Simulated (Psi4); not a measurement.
**BLYP/cc-pVTZ run of OF2 (oxygen difluoride)**

Aim: the vertical singlet–triplet gap of OF2 (oxygen difluoride) at BLYP/cc-pVTZ, from 2 runs. The job is set up through a Python script.

The results are computed with Psi4 1.11.

2 further runs of the same task are left out: 2 set aside as unsound or not needed.

**What was measured.**

NIST CCCBDB quotes, for the gas: dipole moment 0.3 D.

How close the calculation comes is told below.

## (1) The system as given

The species is OF2 (3 atoms), meant as a singlet with charge 0. SMILES: `FOF`. Geometry: relaxed at PBE0-D4/def2-TZVP.

Bond lengths: F1–O2 1.381 Å, O2–F3 1.381 Å. Angles: F1–O2–F3 103.9°.

## (2) A single-point energy at BLYP/cc-pVTZ

Contents of f2o.py:

```python
import psi4

psi4.set_memory(2200000000)
psi4.set_num_threads(1)
psi4.core.set_output_file('psi4.out', False)

m = psi4.geometry("""
0 1
F      1.80145702    -0.64243129     0.92269657
O      0.00098266     1.06563546     0.11723861
F     -1.80243967    -0.42322306    -1.03993518
units au
symmetry c1
no_reorient
no_com
""")

options = {'basis': 'cc-pVTZ', 'puream': True, 'e_convergence': 1e-09, 'd_convergence': 1e-08, 'scf_type': 'pk', 'dft_radial_points': 99, 'dft_spherical_points': 590}
psi4.set_options(options)

e_tot = psi4.energy("blyp")
print('E =', round(e_tot, 9))
for k, v in sorted(psi4.core.scalar_variables().items()):
    print(f'{k:45s} {v:18.10f}')
```

Started as:

```
python f2o.py
```

psi4.out, cut to the lines that bear on the results:

```text
[...]
  Running in c1 symmetry.
[...]
  Nuclear repulsion =   74.899326465637358
[...]
  Multiplicity = 1
[...]
  Nalpha       = 13
  Nbeta        = 13
[...]
    Number of basis functions: 90
[...]
   @RKS iter   1:  -274.73801273059684   -2.40464e-01   3.87123e-03 ADIIS/DIIS
[...]
   @RKS iter  10:  -274.76761170602333   -5.90603e-11   7.42383e-09 DIIS
[...]
    Orbital Energies [Eh]
    ---------------------
    Doubly Occupied:
       1A    -24.359996     2A    -24.359992     3A    -18.981308
       4A     -1.242688     5A     -1.127358     6A     -0.846533
       7A     -0.570076     8A     -0.514872     9A     -0.479419
      10A     -0.389042    11A     -0.386702    12A     -0.376659
      13A     -0.265045
[...]
  @RKS Final Energy:  -274.76761170602333
   => Energetics <=
    Nuclear Repulsion Energy =             74.8993264656373583
    One-Electron Energy =                -530.4840915408856290
    Two-Electron Energy =                 210.1272863498717811
    DFT Exchange-Correlation Energy =     -29.3101329806468733
    Empirical Dispersion Energy =           0.0000000000000000
    VV10 Nonlocal Energy =                  0.0000000000000000
    Total Energy =                       -274.7676117060233310
[...]
 Multipole Moments:
 ------------------------------------------------------------------------------------
     Multipole            Electronic (a.u.)      Nuclear  (a.u.)        Total (a.u.)
 ------------------------------------------------------------------------------------
 L = 1.  Multiply by 2.5417464519 to convert [e a0] to [Debye]
 Dipole X            :          0.0010742           -0.0009826            0.0000917
 Dipole Y            :          1.1504012           -1.0658055            0.0845957
 Dipole Z            :          0.1265531           -0.1172386            0.0093145
 Magnitude           :                                                    0.0851070
[...]
```

On the terminal:

```text
E = -274.767611706
CURRENT ENERGY                                   -274.7676117060
CURRENT REFERENCE ENERGY                         -274.7676117060
DD SOLVATION ENERGY                                 0.0000000000
DFT FUNCTIONAL TOTAL ENERGY                      -274.7676117060
DFT TOTAL ENERGY                                 -274.7676117060
DFT VV10 ENERGY                                     0.0000000000
DFT XC ENERGY                                     -29.3101329806
GRID ELECTRONS ALPHA                               13.0000002754
GRID ELECTRONS BETA                                13.0000002754
GRID ELECTRONS TOTAL                               26.0000005507
NUCLEAR REPULSION ENERGY                           74.8993264656
ONE-ELECTRON ENERGY                              -530.4840915409
PCM POLARIZATION ENERGY                             0.0000000000
PE ENERGY                                           0.0000000000
SCF ITERATION ENERGY                             -274.7676117060
SCF ITERATIONS                                     10.0000000000
SCF TOTAL ENERGY                                 -274.7676117060
TWO-ELECTRON ENERGY                               210.1272863499
XC GRID RADIAL POINTS                              99.0000000000
XC GRID SPHERICAL POINTS                          590.0000000000
XC GRID TOTAL POINTS                           166978.0000000000
```

Run time: 17 s. Hardware: 1 thread of Intel Xeon at 2.50GHz (Skylake/Cascade Lake), shared host; peak memory 0.73 GiB.

## (3) The triplet

Contents of f2o.xyz:

```xyz
3
F2O
F      0.953290    -0.339960     0.488270
O      0.000520     0.563910     0.062040
F     -0.953810    -0.223960    -0.550310
```

Contents of run.py:

```python
import psi4

psi4.set_memory(2200000000)
psi4.set_num_threads(1)
psi4.core.set_output_file('run.log', False)

with open('f2o.xyz') as f:
    atoms = ''.join(f.readlines()[2:])
m = psi4.geometry('0 3\n' + atoms + 'symmetry c1')

options = {'basis': 'cc-pVTZ', 'reference': 'uks', 'puream': True, 'e_convergence': 1e-09, 'd_convergence': 1e-08, 'scf_type': 'pk', 'dft_radial_points': 99, 'dft_spherical_points': 590, 'maxiter': 100}
psi4.set_options(options)

energy_value, wavefunction = psi4.energy('blyp', molecule=m, return_wfn=True)
print(f'total energy {energy_value:.8f} hartree = {energy_value * 27.211386:.5f} eV')
for k, v in sorted(psi4.core.scalar_variables().items()):
    print(f'{k:45s} {v:18.10f}')
```

Started as:

```
python run.py
```

run.log, cut to the lines that bear on the results:

```text
[...]
  Running in c1 symmetry.
[...]
  Nuclear repulsion =   74.899326329014286
[...]
  Multiplicity = 3
[...]
  Nalpha       = 14
  Nbeta        = 12
[...]
    Number of basis functions: 90
[...]
   @UKS iter   1:  -274.61521341702201   -1.17665e-01   4.01158e-03 ADIIS/DIIS
[...]
   @UKS iter  11:  -274.64802721879971   -3.41061e-12   9.30890e-09 DIIS
[...]
   @S^2 Observed:                2.003669676E+00
[...]
    Orbital Energies [Eh]
    ---------------------
    Alpha Occupied:
       1A    -24.339178     2A    -24.339162     3A    -18.985035
       4A     -1.243581     5A     -1.123916     6A     -0.871479
       7A     -0.571829     8A     -0.528796     9A     -0.513719
      10A     -0.400046    11A     -0.385866    12A     -0.366787
      13A     -0.311342    14A     -0.137078
    Alpha Virtual:
      15A     -0.103858    16A      0.445719    17A      0.454343
      18A      0.478723    19A      0.615599    20A      0.632954
      21A      0.656631    22A      0.697173    23A      0.700147
      24A      0.768228    25A      0.819585    26A      1.224900
[...]
  @UKS Final Energy:  -274.64802721879971
   => Energetics <=
    Nuclear Repulsion Energy =             74.8993263290142863
    One-Electron Energy =                -530.6226527960709518
    Two-Electron Energy =                 210.4369101086911087
    DFT Exchange-Correlation Energy =     -29.3616108604341690
    Empirical Dispersion Energy =           0.0000000000000000
    VV10 Nonlocal Energy =                  0.0000000000000000
    Total Energy =                       -274.6480272187997116
[...]
 Multipole Moments:
 ------------------------------------------------------------------------------------
     Multipole            Electronic (a.u.)      Nuclear  (a.u.)        Total (a.u.)
 ------------------------------------------------------------------------------------
 L = 1.  Multiply by 2.5417464519 to convert [e a0] to [Debye]
 Dipole X            :         -0.0133808            0.0256463            0.0122655
 Dipole Y            :         -0.2502529            0.4778271            0.2275742
 Dipole Z            :          0.0000000           -0.0000000            0.0000000
 Magnitude           :                                                    0.2279045
[...]
```

On the terminal:

```text
total energy -274.64802722 hartree = -7473.55348 eV
CURRENT ENERGY                                   -274.6480272188
CURRENT REFERENCE ENERGY                         -274.6480272188
DD SOLVATION ENERGY                                 0.0000000000
DFT FUNCTIONAL TOTAL ENERGY                      -274.6480272188
DFT TOTAL ENERGY                                 -274.6480272188
DFT VV10 ENERGY                                     0.0000000000
DFT XC ENERGY                                     -29.3616108604
GRID ELECTRONS ALPHA                               14.0000003008
GRID ELECTRONS BETA                                12.0000002468
GRID ELECTRONS TOTAL                               26.0000005476
NUCLEAR REPULSION ENERGY                           74.8993263290
ONE-ELECTRON ENERGY                              -530.6226527961
PCM POLARIZATION ENERGY                             0.0000000000
PE ENERGY                                           0.0000000000
SCF ITERATION ENERGY                             -274.6480272188
SCF ITERATIONS                                     11.0000000000
SCF TOTAL ENERGY                                 -274.6480272188
TWO-ELECTRON ENERGY                               210.4369101087
XC GRID RADIAL POINTS                              99.0000000000
XC GRID SPHERICAL POINTS                          590.0000000000
XC GRID TOTAL POINTS                           166978.0000000000
```

It took 31 s on 1 thread of Intel Xeon at 2.50GHz (Skylake/Cascade Lake), shared host; peak memory 0.73 GiB.

## (4) What came out

At BLYP/cc-pVTZ:

| quantity | value |
| --- | --- |
| singlet: total energy | -274.76761 Eh |
| singlet: dipole moment | 0.22 D |
| singlet: HOMO energy | -7.21 eV |
| singlet: LUMO energy | -3.33 eV |
| singlet: HOMO–LUMO gap | 3.88 eV |
| triplet: total energy | -274.64803 Eh |
| triplet: dipole moment | 0.58 D |
| triplet: HOMO energy (highest over α and β) | -3.73 eV |
| triplet: ⟨S²⟩ | 2.004 |
| vertical energy of the triplet above the singlet | 3.254 eV |

**Reading.** At this shape the triplet lies 3.25 eV (75 kcal/mol) above the singlet. At BLYP/cc-pVTZ: The measured dipole moment is 0.30 D (NIST CCCBDB); the computed value is 0.08 D (28 %) too low.
